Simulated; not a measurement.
Rock-salt RbCl was calculated with r²SCAN (plane waves, PAW).

Settings: plane-wave cutoff 500 eV, 8×8×8 k mesh, gaussian smearing 0.02 eV, scalar-relativistic PAW data made under PBE.

Cell (relaxed at this level):

```
CELL_PARAMETERS angstrom
      0.00000     3.30709     3.30709
      3.30709     0.00000     3.30709
      3.30709     3.30709     0.00000
ATOMIC_POSITIONS crystal
  Rb 0.00000 0.00000 0.00000
  Cl 0.50000 0.50000 0.50000
```

### Question
What does this level give for the band gap?

### Answer

band gap: 5.55 eV (on the SCF k mesh)

Measured, for comparison: band gap 8.5 eV (temperature not stated, no zero-point or thermal correction, our sources range from 8.29 to 8.50; as tabulated in Aguado et al. (1998), arXiv:cond-mat/9809176).

Spin–orbit coupling is not included.

The computed numbers hold no vibrational or temperature effects.

Cost on a shared machine: around 24 core-seconds (rough).
